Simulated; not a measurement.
**SiO₂ (singlet): one geometry, many settings**

Aim: run SiO₂ (singlet) at one geometry under a spread of methods and options, and see what each costs and gives.

Computed with an electronic-structure code, Gaussian basis. Level: the settings change from run to run.

29 further runs of the same task are left out: 11 for a known fault of the program, 9 that didn't finish, 9 set aside as unsound or not needed.

**1. The geometry**

The geometry is a PBE0/def2-TZVP stationary point (not a proven minimum).

3 atoms, charge 0, spin multiplicity 1.

Atoms are counted from 1 here; the program's logs count them from 0.

Bond lengths: Si1–O2 1.506 Å, Si1–O3 1.506 Å. Angles: O2–Si1–O3 180.0°.

**2. BCCD on UHF/6-31G**

in.yaml reads:

```yaml
crystal:
  periodic: [false, false, false]
  atoms:
    - {symbol: Si, position_ang: [0.000000, 0.000000, 0.000000]}
    - {symbol: O, position_ang: [0.000000, 0.000000, -1.506000]}
    - {symbol: O, position_ang: [0.000000, 0.000000, 1.506000]}
basis:
  gaussian: {orbitals: 6-31G}
magnetization: {spin_polarized: true, initial_magnetization: 0}
hamiltonian: {pseudopotentials: {relativity: none}}
correlation: {method: bccd, electrons: outside_noble_gas}
output: {forces: true}
```

Run with:

```bash
$ dft run in.yaml --threads 1 --pin off --events-out ev --progress --plain --max-ram 2393MiB
```

Log (excerpt; [...] marks lines left out):

```text
Functional definition: HF
  name "HF"
  cite "Fock, Z. Phys. 61, 126 (1930) doi:10.1007/BF01340294"
  parent pbe
[...]
292 factors; integrals over basis functions are off by at most 1.1e-4 eV
[...]
mean field -11931.17478058 eV, -438.4625859455 hartree, gradient 3.8e-6 eV, S^2 0.000000; 1 other end points of the search recorded, 0 dependent functions left out
determinant -11931.17478058 eV, -438.4625859455 hartree, with singles and doubles -11940.01096734 eV, -438.7873098196 hartree
determinant -11928.70462971 eV, -438.3718095755 hartree, with singles and doubles -11936.27279616 eV, -438.6499345625 hartree
7 core orbitals not correlated: weight in the atoms' cores, before any rotation towards them, 1.000 or more for the frozen orbitals, at most 0.000 for the correlated occupied ones
reference -11931.17478058 eV, -438.4625859455 hartree; 8, 8 occupied and 16, 16 virtual orbitals, 292 factors
second order -9.34737221 eV of doubles, -0.00000000 eV of singles
cycle   1  -8.67379310 eV  change    1.6e-1 eV  update   3.1e-2
[...]
cycle  10  -8.72467283 eV  change   -2.4e-6 eV  update   1.0e-6
[...]
Total energy: -11939.89945341 eV, -438.7832117583 hartree
Atom 0 at     0.000000     0.000000     0.000000 Å, force     0.000000    -0.000000     0.000000 eV/Å
Atom 1 at     0.000000     0.000000    -1.506000 Å, force    -0.000000     0.000000    -4.819415 eV/Å
Atom 2 at     0.000000     0.000000     1.506000 Å, force     0.000000    -0.000000     4.819415 eV/Å
Dipole moment:     0.000000     0.000000    -0.000000 e Å
```

It took 1.2 s on 1 thread of Arm Neoverse V2, shared host.

From the report: ⟨S²⟩ of the determinant 0.000 (pure singlet: 0.00); correlation -8.7247 eV; largest double amplitude 0.05.

**3. CISDT/STO-3G**

in.yaml reads:

```yaml
crystal:
  periodic: [false, false, false]
  atoms:
    - {symbol: Si, position_ang: [0.000000, 0.000000, 0.000000]}
    - {symbol: O, position_ang: [0.000000, 0.000000, -1.506000]}
    - {symbol: O, position_ang: [0.000000, 0.000000, 1.506000]}
basis:
  gaussian: {orbitals: STO-3G}
correlation: {active_space: {ras: {orbitals: [8, 0, 4], electrons: 16, max_holes: 3, max_particles: 3}, fixed_orbitals: true}}
scf: {lower_state_search: full}
output: {forces: true}
```

Same command.

Log (excerpt; [...] marks lines left out):

```text
Functional definition: HF
  name "HF"
  cite "Fock, Z. Phys. 61, 126 (1930) doi:10.1007/BF01340294"
  parent pbe
[...]
239 factors; integrals over basis functions are off by at most 3.0e-5 eV
[...]
mean field -11786.24392528 eV, -433.1364752510 hartree, gradient 2.9e-6 eV, S^2 0.000000; 0 other end points of the search recorded, 0 dependent functions left out
reference -11786.24392528 eV, -433.1364752510 hartree; 15, 15 occupied and 4, 4 virtual orbitals, 239 factors
state -11791.93444143 eV, -433.3455978621 hartree
[...]
Total energy: -11791.93444143 eV, -433.3455978621 hartree
Atom 0 at     0.000000     0.000000     0.000000 Å, force     0.000000    -0.000000    -0.000000 eV/Å
Atom 1 at     0.000000     0.000000    -1.506000 Å, force    -0.000000     0.000000    -4.063198 eV/Å
Atom 2 at     0.000000     0.000000     1.506000 Å, force     0.000000     0.000000     4.063198 eV/Å
Dipole moment:    -0.000000     0.000000     0.000000 e Å
```

Wall time 0.75 s (1 thread of Arm Neoverse V2, shared host).

From the report: 1,609 determinants.

**4. CCSDT/STO-3G**

in.yaml reads:

```yaml
crystal:
  periodic: [false, false, false]
  atoms:
    - {symbol: Si, position_ang: [0.000000, 0.000000, 0.000000]}
    - {symbol: O, position_ang: [0.000000, 0.000000, -1.506000]}
    - {symbol: O, position_ang: [0.000000, 0.000000, 1.506000]}
basis:
  gaussian: {orbitals: STO-3G}
magnetization: {spin_polarized: false}
hamiltonian: {xc: {name: PBE}, pseudopotentials: {relativity: none}}
correlation: {method: ccsdt, electrons: outside_noble_gas}
scf: {lower_state_search: off}
output: {forces: true}
```

Launched as before.

Log (excerpt; [...] marks lines left out):

```text
Functional definition: PBE
  name "PBE"
  cite "Perdew, Burke & Ernzerhof, Phys. Rev. Lett. 77, 3865 (1996) doi:10.1103/PhysRevLett.77.3865"
  parent pbe
[...]
322 factors; integrals over basis functions are off by at most 4.6e-8 eV
[...]
mean field -11812.63125765 eV, -434.1061918297 hartree, gradient 4.4e-6 eV, S^2 0.000000; 0 other end points of the search recorded, 0 dependent functions left out
7 core orbitals not correlated: weight in the atoms' cores, before any rotation towards them, 0.999 or more for the frozen orbitals, at most 0.000 for the correlated occupied ones
reference -11784.98836876 eV, -433.0903344001 hartree; 8, 8 occupied and 4, 4 virtual orbitals, 322 factors
second order -7.83536263 eV of doubles, -1.25613401 eV of singles
cycle   1  -3.75081237 eV  change     5.1e0 eV  update   4.5e-1
[...]
cycle  17  -7.22229216 eV  change    1.6e-6 eV  update   5.4e-7
[...]
Total energy: -11792.21066093 eV, -433.3557487415 hartree
Atom 0 at     0.000000     0.000000     0.000000 Å, force     0.000000    -0.000000     0.000000 eV/Å
Atom 1 at     0.000000     0.000000    -1.506000 Å, force     0.000000     0.000000    -4.398161 eV/Å
Atom 2 at     0.000000     0.000000     1.506000 Å, force    -0.000000     0.000000     4.398161 eV/Å
Dipole moment:     0.000000    -0.000000    -0.000000 e Å
Checks for a lower state left out: starts, cluster_reference, orbital_swaps, neighbouring_geometries, increment
```

Wall time 0.9 s (1 thread of Arm Neoverse V2, shared host).

From the report: correlation -7.2223 eV; T1 0.010; largest double amplitude 0.10. The orbitals are Kohn-Sham ones, so correlation energy and T1 don't compare with those on Hartree-Fock orbitals.

**5. CASSCF(4,7)/cc-pVDZ**

in.yaml reads:

```yaml
crystal:
  periodic: [false, false, false]
  atoms:
    - {symbol: Si, position_ang: [0.000000, 0.000000, 0.000000]}
    - {symbol: O, position_ang: [0.000000, 0.000000, -1.506000]}
    - {symbol: O, position_ang: [0.000000, 0.000000, 1.506000]}
basis:
  gaussian: {orbitals: cc-pVDZ, fitting: {mean_field: def2-universal-jkfit}}
correlation: {active_space: {window: {electrons: 4, orbitals: 7}}}
accuracy: high
output: {forces: true}
```

Same command.

Log (excerpt; [...] marks lines left out):

```text
Functional definition: HF
  name "HF"
  cite "Fock, Z. Phys. 61, 126 (1930) doi:10.1007/BF01340294"
  parent pbe
[...]
282 factors; integrals over basis functions are off by at most 8.9e-2 eV
[...]
mean field -11935.70974588 eV, -438.6292428465 hartree, gradient 2.1e-8 eV, S^2 0.000000; 0 other end points of the search recorded, 0 dependent functions left out
reference -11935.70974588 eV, -438.6292428465 hartree; 15, 15 occupied and 31, 31 virtual orbitals, 282 factors
state -11937.81666545 eV, -438.7066707125 hartree
[...]
WARN: the results are in doubt because the forces break the atoms' symmetry
Total energy: -11937.81666545 eV, -438.7066707125 hartree
Atom 0 at     0.000000     0.000000     0.000000 Å, force    -0.000038    -0.362229    -0.823448 eV/Å
Atom 1 at     0.000000     0.000000    -1.506000 Å, force     0.000019     0.181115     0.068986 eV/Å
Atom 2 at     0.000000     0.000000     1.506000 Å, force     0.000019     0.181115     0.754462 eV/Å
Dipole moment:     0.000004     0.035938     0.101053 e Å
In doubt: the forces break the atoms' symmetry
```

It took 4.4 s on 1 thread of Arm Neoverse V2, shared host.

From the report: 441 determinants; active occupations 1.96, 1.96, 0.04, 0.03, 0.00, 0.00, 0.00. The program marks this result as in doubt; its last lines say why.

**6. CCSD(T) on UHF/cc-pVDZ**

in.yaml reads:

```yaml
crystal:
  periodic: [false, false, false]
  atoms:
    - {symbol: Si, position_ang: [0.000000, 0.000000, 0.000000]}
    - {symbol: O, position_ang: [0.000000, 0.000000, -1.506000]}
    - {symbol: O, position_ang: [0.000000, 0.000000, 1.506000]}
basis:
  gaussian: {orbitals: cc-pVDZ}
magnetization: {spin_polarized: true, initial_magnetization: 0}
correlation: {method: ccsd_t, electrons: outside_noble_gas, diis_vectors: 4}
output: {forces: true}
```

The command is unchanged.

Log (excerpt; [...] marks lines left out):

```text
Functional definition: HF
  name "HF"
  cite "Fock, Z. Phys. 61, 126 (1930) doi:10.1007/BF01340294"
  parent pbe
[...]
443 factors; integrals over basis functions are off by at most 3.9e-4 eV
[...]
mean field -11935.71202941 eV, -438.6293267647 hartree, gradient 2.6e-6 eV, S^2 0.000000; 1 other end points of the search recorded, 0 dependent functions left out
determinant -11935.71202941 eV, -438.6293267647 hartree, with singles and doubles -11948.37161491 eV, -439.0945579509 hartree
determinant -11932.63857452 eV, -438.5163793806 hartree, with singles and doubles -11944.04893070 eV, -438.9357022362 hartree
7 core orbitals not correlated: weight in the atoms' cores, before any rotation towards them, 1.000 or more for the frozen orbitals, at most 0.000 for the correlated occupied ones
reference -11935.71202941 eV, -438.6293267647 hartree; 8, 8 occupied and 31, 31 virtual orbitals, 443 factors
second order -12.82526870 eV of doubles, -0.00000000 eV of singles
cycle   1  -12.65951776 eV  change    6.8e-5 eV  update   4.9e-4
[...]
cycle   8  -12.65950479 eV  change    3.2e-6 eV  update   5.6e-7
perturbative correction -0.49174313 eV, -0.0180712266 hartree
[...]
Total energy: -11948.86327733 eV, -439.1126262114 hartree
Atom 0 at     0.000000     0.000000     0.000000 Å, force    -0.000000    -0.000000    -0.000000 eV/Å
Atom 1 at     0.000000     0.000000    -1.506000 Å, force     0.000000     0.000000    -2.502093 eV/Å
Atom 2 at     0.000000     0.000000     1.506000 Å, force    -0.000000     0.000000     2.502093 eV/Å
Dipole moment:     0.000000    -0.000000    -0.000000 e Å
```

Run time: 4.5 s. Hardware: 1 thread of Arm Neoverse V2, shared host.

From the report: ⟨S²⟩ of the determinant 0.000 (pure singlet: 0.00); correlation -13.1512 eV; T1 0.027; largest double amplitude 0.05.

**7. MP2 on RHF/def2-SVP**

in.yaml reads:

```yaml
crystal:
  periodic: [false, false, false]
  atoms:
    - {symbol: Si, position_ang: [0.000000, 0.000000, 0.000000]}
    - {symbol: O, position_ang: [0.000000, 0.000000, -1.506000]}
    - {symbol: O, position_ang: [0.000000, 0.000000, 1.506000]}
basis:
  gaussian: {orbitals: def2-SVP}
magnetization: {spin_polarized: false}
correlation: {method: mp2, electrons: outside_noble_gas}
accuracy: high
```

Same command.

Log:

```text
Functional definition: HF
  name "HF"
  cite "Fock, Z. Phys. 61, 126 (1930) doi:10.1007/BF01340294"
  parent pbe
  exchange = exact_x
  correlation = 0
780 factors; integrals over basis functions are off by at most 4.0e-9 eV
mean field evaluation 1: about -11924.5531 eV, gradient 5.2e1 eV
mean field evaluation 2: about -11924.5635 eV, gradient 5.2e1 eV
mean field evaluation 4: about -11929.8594 eV, gradient 1.9e0 eV
mean field evaluation 8: about -11929.8823 eV, gradient 6.2e-4 eV
mean field -11929.88231832 eV, -438.4150888335 hartree, gradient 1.2e-8 eV, S^2 0.000000; 0 other end points of the search recorded, 0 dependent functions left out
7 core orbitals not correlated: weight in the atoms' cores, before any rotation towards them, 1.000 or more for the frozen orbitals, at most 0.000 for the correlated occupied ones
reference -11929.88231832 eV, -438.4150888335 hartree; 8, 8 occupied and 31, 31 virtual orbitals, 780 factors
second order -12.73268785 eV of doubles, -0.00000000 eV of singles
Total energy: -11942.61500616 eV, -438.8830064813 hartree
```

Wall time 0.33 s (1 thread of Arm Neoverse V2, shared host).

**8. HF/aug-cc-pVDZ**

in.yaml, as its differences from that of step 7:

```diff
@@ -7,5 +7,6 @@
 basis:
-  gaussian: {orbitals: def2-SVP}
+  gaussian: {orbitals: aug-cc-pVDZ, point_charges: [{charge: 0.50, position_ang: [2.853, -0.049, -0.123]}]}
 magnetization: {spin_polarized: false}
-correlation: {method: mp2, electrons: outside_noble_gas}
+hamiltonian: {xc: hf}
 accuracy: high
+output: {orbitals: {seedname: orbitals}}
```

Launched as before.

Log:

```text
Functional definition: HF
  name "HF"
  cite "Fock, Z. Phys. 61, 126 (1930) doi:10.1007/BF01340294"
  parent pbe
  exchange = exact_x
  correlation = 0
1261 factors; integrals over basis functions are off by at most 3.8e-9 eV
mean field evaluation 1: about -11930.5292 eV, gradient 5.3e1 eV
mean field evaluation 2: about -11930.5356 eV, gradient 5.3e1 eV
mean field evaluation 4: about -11935.9535 eV, gradient 2.2e0 eV
mean field evaluation 8: about -11935.9840 eV, gradient 8.7e-4 eV
mean field -11935.98399535 eV, -438.6393213286 hartree, gradient 1.8e-8 eV, S^2 0.000000; 0 other end points of the search recorded, 0 dependent functions left out
reference -11935.98399535 eV, -438.6393213286 hartree; 15, 15 occupied and 58, 58 virtual orbitals, 1261 factors
Total energy: -11935.98399535 eV, -438.6393213286 hartree
```

Run time: 1 s. Hardware: 1 thread of Arm Neoverse V2, shared host.

**9. CASSCF(2,2)/cc-pVDZ**

in.yaml reads:

```yaml
crystal:
  periodic: [false, false, false]
  atoms:
    - {symbol: Si, position_ang: [0.000000, 0.000000, 0.000000]}
    - {symbol: O, position_ang: [0.000000, 0.000000, -1.506000]}
    - {symbol: O, position_ang: [0.000000, 0.000000, 1.506000]}
basis:
  gaussian: {orbitals: cc-pVDZ, fitting: {mean_field: def2-universal-jkfit}}
correlation: {active_space: {window: {electrons: 2, orbitals: 2}}}
accuracy: high
output: {forces: true}
```

Launched as before.

Log (excerpt; [...] marks lines left out):

```text
Functional definition: HF
  name "HF"
  cite "Fock, Z. Phys. 61, 126 (1930) doi:10.1007/BF01340294"
  parent pbe
[...]
282 factors; integrals over basis functions are off by at most 8.9e-2 eV
[...]
mean field -11935.70974588 eV, -438.6292428465 hartree, gradient 2.1e-8 eV, S^2 0.000000; 0 other end points of the search recorded, 0 dependent functions left out
reference -11935.70974588 eV, -438.6292428465 hartree; 15, 15 occupied and 31, 31 virtual orbitals, 282 factors
state -11936.27463188 eV, -438.6500020240 hartree
[...]
WARN: the results are in doubt because the forces break the atoms' symmetry
Total energy: -11936.27463188 eV, -438.6500020240 hartree
Atom 0 at     0.000000     0.000000     0.000000 Å, force    -0.000002     0.360784     0.643163 eV/Å
Atom 1 at     0.000000     0.000000    -1.506000 Å, force     0.000001    -0.180392    -0.463987 eV/Å
Atom 2 at     0.000000     0.000000     1.506000 Å, force     0.000001    -0.180392    -0.179177 eV/Å
Dipole moment:     0.000000    -0.035887    -0.052707 e Å
In doubt: the forces break the atoms' symmetry
```

It took 1.5 s on 1 thread of Arm Neoverse V2, shared host.

From the report: 4 determinants; active occupations 1.97, 0.03. The program marks this result as in doubt; its last lines say why.

**10. CCSDT(Q)/B/STO-3G**

in.yaml reads:

```yaml
crystal:
  periodic: [false, false, false]
  atoms:
    - {symbol: Si, position_ang: [0.000000, 0.000000, 0.000000]}
    - {symbol: O, position_ang: [0.000000, 0.000000, -1.506000]}
    - {symbol: O, position_ang: [0.000000, 0.000000, 1.506000]}
basis:
  gaussian: {orbitals: STO-3G}
magnetization: {spin_polarized: false}
hamiltonian: {xc: {name: PBE}}
correlation: {method: ccsdt_q_b, electrons: valence}
```

The command is unchanged.

Log (excerpt; [...] marks lines left out):

```text
Functional definition: PBE
  name "PBE"
  cite "Perdew, Burke & Ernzerhof, Phys. Rev. Lett. 77, 3865 (1996) doi:10.1103/PhysRevLett.77.3865"
  parent pbe
[...]
322 factors; integrals over basis functions are off by at most 4.6e-8 eV
[...]
mean field -11812.63125765 eV, -434.1061918297 hartree, gradient 4.4e-6 eV, S^2 0.000000; 0 other end points of the search recorded, 0 dependent functions left out
7 core orbitals not correlated: weight in the atoms' cores, before any rotation towards them, 0.999 or more for the frozen orbitals, at most 0.000 for the correlated occupied ones
reference -11784.98836876 eV, -433.0903344001 hartree; 8, 8 occupied and 4, 4 virtual orbitals, 322 factors
second order -7.83536263 eV of doubles, -1.25613401 eV of singles
cycle   1  -3.75081237 eV  change     5.1e0 eV  update   4.5e-1
[...]
cycle  17  -7.22229216 eV  change    1.6e-6 eV  update   5.4e-7
perturbative correction -0.11481101 eV, -0.0042192270 hartree
Total energy: -11792.32547194 eV, -433.3599679685 hartree
```

It took 1 s on 1 thread of Arm Neoverse V2, shared host.

From the report: correlation -7.3371 eV; T1 0.010; largest double amplitude 0.10. The orbitals are Kohn-Sham ones, so correlation energy and T1 don't compare with those on Hartree-Fock orbitals.

**11. The runs in one table**

 † marks a result that the program doubts.

```
                                 level         correlated  functions  energy (eV)    time
                     BCCD on UHF/6-31G  outside noble gas         31  -11939.8995   1.2 s
                          CISDT/STO-3G            valence         19  -11791.9344  0.75 s
        CCSDT/STO-3G (on PBE orbitals)  outside noble gas         19  -11792.2107   0.9 s
                 CASSCF(4,7)/cc-pVDZ †                            46  -11937.8167   4.4 s
                CCSD(T) on UHF/cc-pVDZ  outside noble gas         46  -11948.8633   4.5 s
                   MP2 on RHF/def2-SVP  outside noble gas         46  -11942.6150  0.33 s
HF/aug-cc-pVDZ (beside a point charge)                            73  -11935.9840     1 s
                 CASSCF(2,2)/cc-pVDZ †                            46  -11936.2746   1.5 s
   CCSDT(Q)/B/STO-3G (on PBE orbitals)            valence         19  -11792.3255     1 s
```

**12. Summary of results**

```
quantity                          value
    runs                              9
quickest    MP2 on RHF/def2-SVP, 0.33 s
 slowest  CCSD(T) on UHF/cc-pVDZ, 4.5 s
```

What this shows: Total energies in different bases, with other cores or another treatment of relativity can't be set against each other. CCSD(T) on UHF/cc-pVDZ took 14 times as long as MP2 on RHF/def2-SVP; the jobs differ in more than the method.
